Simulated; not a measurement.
Consider the following.

P:
```
CELL_PARAMETERS angstrom
      1.65528    -5.64702     0.00000
      1.65528     5.64702     0.00000
      0.00000     0.00000     4.56589
ATOMIC_POSITIONS crystal
  P  0.40610 0.59390 0.58655
  P  0.59390 0.40610 0.41345
  P  0.90610 0.09390 0.91345
  P  0.09390 0.90610 0.08655
```

This is the PBE-relaxed structure. Cartesian axes are those of the cell as given.

Question: All from plane-wave PAW PBE, unless another level is named. Give the band gap.

Answer: 0.14 eV (direct).

Question: Predict the valence-band maximum.

Answer: at Y (k = 0.500, 0.500, 0.000).

Space group Cmce (black phosphorus). The cell was relaxed with PBE under the symmetry of its start. The volume lies 12 % above the measured one (temperature not stated; as given in S. Appalakondaiah, G. Vaitheeswaran, S. Lebègue et al., Physical Review B (2012), arXiv:1211.3512). A crystal of weakly bound layers computed without a dispersion correction: the cell and the soft elastic constants depend strongly on that.

Potentials: the later of the program's two PAW sets.
